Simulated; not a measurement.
For 1T (CdI2-type) HfSe2, PBE-D3(BJ) (plane waves, PAW) gives:

```
Item                           Result
---------------------  --------------
lattice constant a            3.717 Å
c axis length                 6.088 Å
bulk modulus                 31.8 GPa
cohesive energy          5.58 eV/atom
enthalpy of formation  -1.328 eV/atom
```

What does r²SCAN (plane waves, PAW) give for the same quantities?


- lattice constant a: 3.773 Å (increases by 1.5 %)
- lattice parameter c: 6.459 Å (increases by 6.1 %)
- bulk modulus: 15.0 GPa (falls by 53 %)
- cohesive energy: 5.36 eV/atom (shrinks by 0.22 eV/atom)
- formation enthalpy: -1.554 eV/atom (moves by -0.226 eV/atom)

For comparison: lattice constant a 3.748 Å (measured, temperature not stated, not corrected to a static lattice; as tabulated in Björkman (2014), arXiv:1406.2436); lattice parameter c 6.153 Å (measured, temperature not stated, zero-point anharmonic expansion removed (computed with revB86b-DF2); no thermal correction; as tabulated in Björkman (2014), arXiv:1406.2436).

Changes are worked out from the printed values.

Unless a cell is named, each level is at its own relaxed cell (PBE-D3(BJ) 24.29, r²SCAN 26.54 Å³/atom).

Levels without +SOC leave out spin–orbit coupling, which shifts energies and cells of such heavy elements.

Caveats: an element that serves as reference has a cell well above its measured volume (r²SCAN); for a layered or molecular solid the relaxed cell lies over 5 % above the published volume, where the minimum can be shallow (r²SCAN); the cell comes from a level without a dispersion term, which matters for the spacing of layers, chains or molecules (r²SCAN). The program's density-functional and Hartree–Fock values are scalar-relativistic unless marked +SOC, with PAW data made under PBE.
